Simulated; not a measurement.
**AlBH (quartet): correlated methods under varied settings at distance Al2–H3 = 2.881 Å**

Aim: run AlBH (quartet) at one geometry under a spread of methods and options, and see what each costs and gives.

Computed with an electronic-structure code, Gaussian basis. Level: the settings change from run to run.

21 further runs of the same task are left out: 2 for a mislabelled method, 16 that didn't finish, 3 set aside as unsound or not needed.

### Step 1. The geometry

The geometry derives from a PBE0/def2-TZVP stationary point (not a proven minimum). One bond is set to the value named and the two fragments are kept rigid.

3 atoms, charge 0, spin multiplicity 4.

Atoms are counted from 1 here; the program's logs count them from 0.

Bond lengths: B1–Al2 1.937 Å.

Geometry (Å):

```
atom   x (Å)   y (Å)    z (Å)
  B1  0.0000  0.0000  -2.2517
 Al2  0.0000  0.0000  -0.3147
  H3  0.0000  0.0000   2.5663
```

### Step 2. MRCISD+Q(relaxed)(3,7)/6-31G

Contents of in.yaml:

```yaml
crystal:
  periodic: [false, false, false]
  atoms:
    - {symbol: B, position_ang: [0.000000, 0.000000, -2.251667]}
    - {symbol: Al, position_ang: [0.000000, 0.000000, -0.314667]}
    - {symbol: H, position_ang: [0.000000, 0.000000, 2.566333]}
basis:
  gaussian: {orbitals: 6-31G}
magnetization: {spin_polarized: false, initial_magnetization: 3}
correlation: {method: fic_mrcisd_q_relaxed, electrons: valence, active_space: {window: {electrons: 3, orbitals: 7}}}
accuracy: high
```

Started as:

```console
dft run in.yaml --threads 1 --pin off --events-out ev --progress --plain --max-ram 2393MiB
```

The log of the run, shortened:

```text
Functional definition: HF
  name "HF"
  cite "Fock, Z. Phys. 61, 126 (1930) doi:10.1007/BF01340294"
  parent pbe
[...]
519 factors; integrals over basis functions are off by at most 2.9e-9 eV
[...]
mean field -7262.33427063 eV, -266.8858618588 hartree, gradient 1.5e-8 eV, S^2 3.750000; 17 other end points of the search recorded, 0 dependent functions left out
reference -7262.33427063 eV, -266.8858618588 hartree; 11, 8 occupied and 13, 16 virtual orbitals, 519 factors
state -7262.44125753 eV, -266.8897935546 hartree
contracted CI cycle   1: correlation 0.00000000 eV, 0.0000000000 hartree, residual 6.86e0 eV
contracted CI cycle   2: correlation -1.68642235 eV, -0.0619748783 hartree, residual 1.99e0 eV
contracted CI cycle   3: correlation -1.85726364 eV, -0.0682531799 hartree, residual 8.81e-1 eV
contracted CI cycle   4: correlation -1.89305933 eV, -0.0695686472 hartree, residual 4.27e-1 eV
contracted CI cycle   5: correlation -1.90120304 eV, -0.0698679231 hartree, residual 1.99e-1 eV
contracted CI cycle   6: correlation -1.90302579 eV, -0.0699349077 hartree, residual 1.07e-1 eV
contracted CI cycle   7: correlation -1.90354115 eV, -0.0699538470 hartree, residual 5.15e-2 eV
contracted CI cycle   8: correlation -1.90364747 eV, -0.0699577541 hartree, residual 2.36e-2 eV
contracted CI cycle   9: correlation -1.90367157 eV, -0.0699586398 hartree, residual 1.29e-2 eV
contracted CI cycle  10: correlation -1.90367876 eV, -0.0699589042 hartree, residual 7.90e-3 eV
[...]
contracted CI cycle  20: correlation -2.67672477 eV, -0.0983678209 hartree, residual 7.27e-5 eV
contracted CI cycle  21: correlation -2.67672477 eV, -0.0983678209 hartree, residual 3.56e-5 eV
contracted CI cycle  22: correlation -2.67672477 eV, -0.0983678209 hartree, residual 1.90e-5 eV
contracted CI cycle  23: correlation -2.67672477 eV, -0.0983678209 hartree, residual 1.17e-5 eV
contracted CI cycle  24: correlation -2.67672477 eV, -0.0983678209 hartree, residual 8.66e-6 eV
contracted CI cycle  25: correlation -2.67672477 eV, -0.0983678209 hartree, residual 6.11e-6 eV
contracted CI cycle  26: correlation -2.67672477 eV, -0.0983678209 hartree, residual 3.34e-6 eV
contracted CI cycle  27: correlation -2.67672477 eV, -0.0983678209 hartree, residual 1.70e-6 eV
contracted CI cycle  28: correlation -2.67672477 eV, -0.0983678209 hartree, residual 7.27e-7 eV
contracted CI cycle  29: correlation -2.67672477 eV, -0.0983678209 hartree, residual 3.80e-7 eV
contracted CI cycle  30: correlation -2.67672477 eV, -0.0983678209 hartree, residual 1.78e-7 eV
state -7262.36751001 eV, -266.8870833834 hartree; corrected -7265.68438761 eV, -267.0089763869 hartree
state -7262.36751001 eV, -266.8870833834 hartree; corrected -7265.68438761 eV, -267.0089763869 hartree
the orbitals are reached from a further start. From the first start the search ends at -7262.44125753 eV, -266.8897935546 hartree
WARN: 1 active orbitals are nearly empty or full. The corrections depend on them more than the energy does, and are more stable in an active space without them
WARN: the results are in doubt because another end's mean lies 0.074 eV lower, and its corrected mean 1.096 eV higher
Total energy: -7265.68438761 eV, -267.0089763869 hartree
In doubt: another end's mean lies 0.074 eV lower, and its corrected mean 1.096 eV higher
```

It took 11 s on 1 thread of Arm Neoverse V1, shared host.

From the report: 20 determinants; active occupations 1.00, 0.98, 0.98, 0.02, 0.02, 0.00, 0.00. Mind the lines of doubt at the end of the log.

### Step 3. CCSDT(Q)/B on ROHF/STO-3G

Contents of in.yaml:

```yaml
crystal:
  periodic: [false, false, false]
  atoms:
    - {symbol: B, position_ang: [0.000000, 0.000000, -2.251667]}
    - {symbol: Al, position_ang: [0.000000, 0.000000, -0.314667]}
    - {symbol: H, position_ang: [0.000000, 0.000000, 2.566333]}
basis:
  gaussian: {orbitals: STO-3G}
magnetization: {spin_polarized: false, initial_magnetization: 3}
correlation: {method: ccsdt_q_b, electrons: all, diis_vectors: 2}
```

Same command.

The log of the run, shortened:

```text
Functional definition: HF
  name "HF"
  cite "Fock, Z. Phys. 61, 126 (1930) doi:10.1007/BF01340294"
  parent pbe
[...]
238 factors; integrals over basis functions are off by at most 2.5e-8 eV
[...]
mean field -7172.73937439 eV, -263.5933101513 hartree, gradient 1.7e-6 eV, S^2 3.750000; 17 other end points of the search recorded, 0 dependent functions left out
[...]
determinant -7172.73937439 eV, -263.5933101513 hartree, with singles and doubles -7174.57262091 eV, -263.6606807185 hartree
determinant -7171.86115571 eV, -263.5610362102 hartree, with singles and doubles -7174.69862073 eV, -263.6653111265 hartree
determinant -7168.08349660 eV, -263.4222097985 hartree, with singles and doubles -7170.62053430 eV, -263.5154442144 hartree
determinant -7167.23680281 eV, -263.3910943755 hartree, with singles and doubles -7171.01145198 eV, -263.5298101742 hartree
determinant -7172.73937439 eV, -263.5933101513 hartree, with singles and doubles -7174.57397917 eV, -263.6607306335 hartree
determinant -7171.86115571 eV, -263.5610362102 hartree, with singles and doubles -7174.70983225 eV, -263.6657231423 hartree
[...]
reference -7171.86115571 eV, -263.5610362102 hartree; 11, 8 occupied and 4, 7 virtual orbitals, 238 factors
second order -1.65353013 eV of doubles, -0.08779883 eV of singles
cycle   1  -2.20976142 eV  change   -4.6e-1 eV  update   1.2e-1
[...]
cycle   5  -3.02771596 eV  change    1.1e-7 eV  update   3.8e-7
perturbative correction -0.01444352 eV, -0.0005307897 hartree
Total energy: -7174.90331519 eV, -263.6728335091 hartree
```

Run time: 13 s. Hardware: 1 thread of Arm Neoverse V1, shared host; peak memory 0.32 GiB.

From the report: correlation -3.0422 eV; T1 0.055; largest double amplitude 0.20.

### Step 4. BCCD(T)/STO-3G

Contents of in.yaml:

```yaml
crystal:
  periodic: [false, false, false]
  atoms:
    - {symbol: B, position_ang: [0.000000, 0.000000, -2.251667]}
    - {symbol: Al, position_ang: [0.000000, 0.000000, -0.314667]}
    - {symbol: H, position_ang: [0.000000, 0.000000, 2.566333]}
basis:
  gaussian: {orbitals: STO-3G}
magnetization: {spin_polarized: true, initial_magnetization: 3}
hamiltonian: {xc: {name: r2SCAN}}
correlation: {method: bccd_t, electrons: outside_noble_gas}
scf: {lower_state_search: full}
output: {forces: true}
```

Launched as before.

The log of the run, shortened:

```text
Functional definition: r2SCAN
  name "r2SCAN"
  cite "Furness, Kaplan, Ning, Perdew & Sun, J. Phys. Chem. Lett. 11, 8208 (2020) doi:10.1021/acs.jpclett.0c02405"
  cite "Furness, Kaplan, Ning, Perdew & Sun, J. Phys. Chem. Lett. 11, 9248 (2020) doi:10.1021/acs.jpclett.0c03077"
  parent r2scan
[...]
167 factors; integrals over basis functions are off by at most 3.8e-5 eV
[...]
mean field -7188.83163112 eV, -264.1846896787 hartree, gradient 7.6e-6 eV, S^2 4.037220; 15 other end points of the search recorded, 0 dependent functions left out
6 core orbitals not correlated: weight in the atoms' cores, before any rotation towards them, 0.999 or more for the frozen orbitals, at most 0.000 for the correlated occupied ones
reference -7171.93033009 eV, -263.5635783218 hartree; 5, 2 occupied and 4, 7 virtual orbitals, 167 factors
second order -1.58836239 eV of doubles, -0.33993445 eV of singles
cycle   1  -2.17678870 eV  change   -2.5e-1 eV  update   9.7e-2
[...]
cycle  26  -2.50365119 eV  change   -4.4e-8 eV  update   1.8e-7
perturbative correction -0.12284966 eV, -0.0045146418 hartree
WARN: the results are in doubt because among natural orbitals full CI differs from the method by -0.093 eV
[...]
Total energy: -7174.55683094 eV, -263.6601004477 hartree
Atom 0 at     0.000000     0.000000    -2.251667 Å, force     0.000000     0.000000     1.089781 eV/Å
Atom 1 at     0.000000     0.000000    -0.314667 Å, force     0.000000     0.000000    -0.699647 eV/Å
Atom 2 at     0.000000     0.000000     2.566333 Å, force    -0.000000     0.000000    -0.390134 eV/Å
Dipole moment:    -0.000000     0.000000     0.471136 e Å
In doubt: among natural orbitals full CI differs from the method by -0.093 eV
```

Wall time 8 s (1 thread of Arm Neoverse V1, shared host).

From the report: ⟨S²⟩ of the determinant 4.037 (pure quartet: 3.75); correlation -2.6265 eV; largest double amplitude 0.12. Mind the lines of doubt at the end of the log.

### Step 5. BCCD(T) on UHF/6-31G*

Contents of in.yaml:

```yaml
crystal:
  periodic: [false, false, false]
  atoms:
    - {symbol: B, position_ang: [0.000000, 0.000000, -2.251667]}
    - {symbol: Al, position_ang: [0.000000, 0.000000, -0.314667]}
    - {symbol: H, position_ang: [0.000000, 0.000000, 2.566333]}
basis:
  gaussian: {orbitals: "6-31G*"}
magnetization: {spin_polarized: true, initial_magnetization: 3}
correlation: {method: bccd_t, electrons: all}
```

Same command.

The log of the run, shortened:

```text
Functional definition: HF
  name "HF"
  cite "Fock, Z. Phys. 61, 126 (1930) doi:10.1007/BF01340294"
  parent pbe
[...]
337 factors; integrals over basis functions are off by at most 1.2e-3 eV
[...]
mean field -7263.46248552 eV, -266.9273229912 hartree, gradient 1.5e-6 eV, S^2 4.352369; 21 other end points of the search recorded, 0 dependent functions left out
determinant -7263.46248552 eV, -266.9273229912 hartree, with singles and doubles -7266.77672195 eV, -267.0491189333 hartree
determinant -7263.19748649 eV, -266.9175844565 hartree, with singles and doubles -7266.20697020 eV, -267.0281809430 hartree
determinant -7262.84388298 eV, -266.9045897673 hartree, with singles and doubles -7266.23934903 eV, -267.0293708428 hartree
determinant -7262.55104386 eV, -266.8938281279 hartree, with singles and doubles -7266.35105990 eV, -267.0334761415 hartree
[...]
determinant -7260.42503231 eV, -266.8156986447 hartree, with singles and doubles -7263.66577381 eV, -266.9347936979 hartree
determinant -7263.46248552 eV, -266.9273229912 hartree, with singles and doubles -7266.80730531 eV, -267.0502428512 hartree
determinant -7262.84388298 eV, -266.9045897673 hartree, with singles and doubles -7266.23921375 eV, -267.0293658714 hartree
determinant -7262.55104386 eV, -266.8938281279 hartree, with singles and doubles -7266.53945376 eV, -267.0403994882 hartree
determinant -7262.48158870 eV, -266.8912756978 hartree, with singles and doubles -7266.71612314 eV, -267.0468919683 hartree
reference -7263.46248552 eV, -266.9273229912 hartree; 11, 8 occupied and 25, 28 virtual orbitals, 337 factors
second order -2.45353686 eV of doubles, -0.00000000 eV of singles
cycle   1  -3.35240734 eV  change   -7.6e-3 eV  update   3.1e-2
[...]
cycle  17  -3.32674373 eV  change    8.5e-6 eV  update   1.3e-5
perturbative correction -0.24249694 eV, -0.0089115981 hartree
Total energy: -7267.03172619 eV, -267.0584901664 hartree
```

Wall time 14 s (1 thread of Arm Neoverse V1, shared host).

From the report: ⟨S²⟩ of the determinant 4.352 (pure quartet: 3.75); correlation -3.5692 eV; largest double amplitude 0.13. The determinant is far from a pure spin state, so its energy mixes those of several spin states (harmless only where they are near-degenerate, as at dissociation).

### Step 6. The runs in one table

 † marks a result that the program doubts.

```
                                level         correlated  functions  energy (eV)  time
       MRCISD+Q(relaxed)(3,7)/6-31G †            valence         24   -7265.6844  11 s
            CCSDT(Q)/B on ROHF/STO-3G                all         15   -7174.9033  13 s
BCCD(T)/STO-3G (on r2SCAN orbitals) †  outside noble gas         15   -7174.5568   8 s
                BCCD(T) on UHF/6-31G*                all         36   -7267.0317  14 s
```

### Step 7. What came out

```
quantity                                       value
    runs                                           4
quickest  BCCD(T)/STO-3G (on r2SCAN orbitals) †, 8 s
 slowest                 BCCD(T) on UHF/6-31G*, 14 s
```

In words: Total energies in different bases, with other cores or another treatment of relativity can't be set against each other. The times lie within a factor of two.
